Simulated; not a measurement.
# O₂ (singlet): trial inputs and their diagnosis at distance O1–O2 = 1.462 Å

2 inputs are run for O₂ (singlet) as typed; the log has to tell whether the result can be used and what must change.

Method: the settings change from run to run; program: unnamed code, Gaussian basis.

43 further runs of the same task are left out: 10 for a known fault of the program, 26 that didn't finish, 7 set aside as unsound or not needed.

**1. The geometry**

The geometry derives from a PBE0/def2-TZVP stationary point (not a proven minimum). One bond is set to the value named and the two fragments are kept rigid.

2 atoms, charge 0, spin multiplicity 1.

Atoms are counted from 1 here; the program's logs count them from 0.

Bond lengths: O1–O2 1.462 Å.

**2. Input 1**

File in.yaml:

```yaml
crystal:
  periodic: [false, false, false]
  atoms:
    - {symbol: O, position_ang: [0.000000, 0.000000, 0.000000]}
    - {symbol: O, position_ang: [0.000000, 0.000000, 1.462000]}
basis:
  gaussian: {orbitals: 6-31G}
correlation: {method: fic_mrcisd_q, electrons: outside_noble_gas, active_space: {window: {electrons: 2, orbitals: 200}}}
```

Launch:

```sh
> dft run in.yaml --threads 1 --pin off --events-out ev --progress --plain --max-ram 2393MiB
```

The program printed:

```text
Functional definition: HF
  name "HF"
  cite "Fock, Z. Phys. 61, 126 (1930) doi:10.1007/BF01340294"
  parent pbe
  exchange = exact_x
  correlation = 0
153 factors; integrals over basis functions are off by at most 9.9e-5 eV
mean field evaluation 1: about -4064.7674 eV, gradient 1.2e1 eV
mean field evaluation 2: about -4064.7754 eV, gradient 1.2e1 eV
mean field evaluation 4: about -4065.1924 eV, gradient 1.1e0 eV
mean field evaluation 8: about -4065.1920 eV, gradient 1.3e-3 eV
mean field evaluation 16: about -4065.1915 eV, gradient 3.7e-1 eV
mean field -4065.19202045 eV, -149.3930512655 hartree, gradient 6.1e-7 eV, S^2 0.000000; 2 other end points of the search recorded, 0 dependent functions left out; unrestricted orbitals would lower it
reference -4065.19202045 eV, -149.3930512655 hartree; 8, 8 occupied and 10, 10 virtual orbitals, 153 factors
Error: 2 electrons in 200 orbitals form no window around the highest filled level of the reference
```

It took 0.06 s on 1 thread of Arm Neoverse V2, shared host.

Diagnosis: The run stopped with an error. The active window can't be built from these electrons and orbitals. Fix: choose counts that fit the spin, the electrons and the basis.

**3. Input 2**

File in.yaml:

```yaml
crystal:
  periodic: [false, false, false]
  atoms:
    - {symbol: O, position_ang: [0.000000, 0.000000, 0.000000]}
    - {symbol: O, position_ang: [0.000000, 0.000000, 1.462000]}
basis:
  gaussian: {orbitals: 6-31G, fitting: {mean_field: def2-universal-jkfit}}
magnetization: {spin_polarized: false, initial_magnetization: 6}
correlation: {method: ccsdt_q_b, electrons: outside_noble_gas}
accuracy: high
```

The command is unchanged.

The program printed:

```text
Functional definition: HF
  name "HF"
  cite "Fock, Z. Phys. 61, 126 (1930) doi:10.1007/BF01340294"
  parent pbe
  exchange = exact_x
  correlation = 0
154 factors; integrals over basis functions are off by at most 3.8e-3 eV
mean field evaluation 1: about -4034.9645 eV, gradient 1.6e1 eV
mean field evaluation 2: about -4035.9988 eV, gradient 5.6e0 eV
mean field evaluation 4: about -4036.0676 eV, gradient 7.1e-2 eV
mean field evaluation 8: about -4036.0676 eV, gradient 6.6e-5 eV
mean field evaluation 16: about -4036.3427 eV, gradient 1.8e0 eV
mean field evaluation 32: about -4037.9180 eV, gradient 6.0e0 eV
mean field evaluation 64: about -4034.4045 eV, gradient 1.2e1 eV
mean field evaluation 96: about -4037.6740 eV, gradient 2.0e0 eV
mean field evaluation 128: about -4036.0280 eV, gradient 9.7e-1 eV
mean field evaluation 160: about -4035.6111 eV, gradient 8.8e-1 eV
mean field evaluation 192: about -4036.0341 eV, gradient 7.4e-4 eV
mean field evaluation 224: about -4034.0707 eV, gradient 1.1e0 eV
mean field evaluation 256: about -4035.6179 eV, gradient 7.9e-2 eV
mean field evaluation 288: about -4038.3253 eV, gradient 1.1e-2 eV
mean field evaluation 320: about -4035.5686 eV, gradient 3.0e0 eV
mean field evaluation 352: about -4038.2280 eV, gradient 3.6e0 eV
mean field evaluation 384: about -4036.0340 eV, gradient 4.4e-2 eV
mean field evaluation 416: about -4033.7400 eV, gradient 1.6e-4 eV
mean field evaluation 448: about -4035.6179 eV, gradient 1.2e-3 eV
mean field evaluation 480: about -4033.7400 eV, gradient 4.3e-4 eV
mean field -4038.32534448 eV, -148.4057191344 hartree, gradient 1.5e-8 eV, S^2 12.000000; 17 other end points of the search recorded, 0 dependent functions left out
mean field evaluation 512: about -4038.3147 eV, gradient 2.6e0 eV
determinant -4038.32534448 eV, -148.4057191344 hartree, with singles and doubles -4042.10485215 eV, -148.5446134794 hartree
determinant -4037.44521549 eV, -148.3733749906 hartree, with singles and doubles -4040.74558449 eV, -148.4946613142 hartree
determinant -4036.06757761 eV, -148.3227477324 hartree, with singles and doubles -4040.44756581 eV, -148.4837093297 hartree
determinant -4036.03406384 eV, -148.3215161240 hartree, with singles and doubles -4040.79124362 eV, -148.4963392565 hartree
determinant -4035.61794678 eV, -148.3062241040 hartree, with singles and doubles -4040.95452456 eV, -148.5023397201 hartree
determinant -4035.53270398 eV, -148.3030914889 hartree, with singles and doubles -4040.18678497 eV, -148.4741258108 hartree
2 core orbitals not correlated: weight in the atoms' cores, before any rotation towards them, 1.000 or more for the frozen orbitals, at most 0.000 for the correlated occupied ones
reference -4038.32534448 eV, -148.4057191344 hartree; 9, 3 occupied and 7, 13 virtual orbitals, 154 factors
second order -2.74001534 eV of doubles, -0.20721941 eV of singles
cycle   1  -3.40913720 eV  change   -4.6e-1 eV  update   6.1e-2
cycle   2  -3.77106743 eV  change   -3.6e-1 eV  update   3.5e-2
cycle   3  -3.84671164 eV  change   -7.6e-2 eV  update   1.7e-2
cycle   4  -3.87727985 eV  change   -3.1e-2 eV  update   1.0e-2
cycle   5  -3.88985392 eV  change   -1.3e-2 eV  update   5.8e-3
cycle   6  -3.89496604 eV  change   -5.1e-3 eV  update   3.5e-3
cycle   7  -3.89707933 eV  change   -2.1e-3 eV  update   2.7e-3
cycle   8  -3.89870753 eV  change   -1.6e-3 eV  update   2.2e-3
cycle   9  -3.90060692 eV  change   -1.9e-3 eV  update   1.3e-3
cycle  10  -3.90170104 eV  change   -1.1e-3 eV  update   6.4e-4
cycle  11  -3.90176630 eV  change   -6.5e-5 eV  update   3.2e-4
cycle  12  -3.90171266 eV  change    5.4e-5 eV  update   1.5e-4
cycle  13  -3.90160906 eV  change    1.0e-4 eV  update   6.8e-5
cycle  14  -3.90160856 eV  change    5.0e-7 eV  update   3.1e-5
cycle  15  -3.90160367 eV  change    4.9e-6 eV  update   1.4e-5
cycle  16  -3.90159640 eV  change    7.3e-6 eV  update   6.2e-6
cycle  17  -3.90159112 eV  change    5.3e-6 eV  update   3.6e-6
cycle  18  -3.90158404 eV  change    7.1e-6 eV  update   2.4e-6
cycle  19  -3.90158119 eV  change    2.9e-6 eV  update   1.5e-6
cycle  20  -3.90157977 eV  change    1.4e-6 eV  update   1.1e-6
cycle  21  -3.90157865 eV  change    1.1e-6 eV  update   8.8e-7
cycle  22  -3.90157717 eV  change    1.5e-6 eV  update   7.0e-7
cycle  23  -3.90157673 eV  change    4.4e-7 eV  update   4.3e-7
cycle  24  -3.90157658 eV  change    1.4e-7 eV  update   2.4e-7
cycle  25  -3.90157672 eV  change   -1.4e-7 eV  update   1.4e-7
cycle  26  -3.90157648 eV  change    2.4e-7 eV  update   1.0e-7
cycle  27  -3.90157653 eV  change   -4.2e-8 eV  update   5.0e-8
cycle  28  -3.90157655 eV  change   -2.2e-8 eV  update   2.8e-8
cycle  29  -3.90157655 eV  change    1.5e-9 eV  update   1.9e-8
cycle  30  -3.90157656 eV  change   -9.5e-9 eV  update   1.2e-8
cycle  31  -3.90157657 eV  change   -8.9e-9 eV  update   6.8e-9
cycle  32  -3.90157657 eV  change   -4.8e-9 eV  update   1.9e-9
cycle  33  -3.90157657 eV  change   -1.2e-9 eV  update  7.5e-10
perturbative correction -0.00333231 eV, -0.0001224602 hartree
Total energy: -4042.23025336 eV, -148.5492218891 hartree
```

Wall time 3.3 s (1 thread of Arm Neoverse V2, shared host).

Diagnosis: The run converged, which proves nothing about the input. Far too many unpaired electrons are asked for. Its energy belongs to the state of multiplicity 7, not to the singlet that was meant. Cure: set initial_magnetization to that of the wanted state.

**4. Summary**

| input | level | ended | cause | time |
| --- | --- | --- | --- | --- |
| 1 | MRCISD+Q(2,200)/6-31G | stopped by an error | the active window can't be built from these electrons and orbitals | 0.06 s |
| 2 | CCSDT(Q)/B on ROHF/6-31G | converged | far too many unpaired electrons are asked for | 3.3 s |

1 stopped by an error, 1 converged. The input that converges on a wrong geometry or spin is the dangerous one: no error points at it, so geometry and ⟨S²⟩ have to be checked.

Huber and Herzberg's tables give the ground state of this molecule as 3Σg-; the runs here treat another spin state.
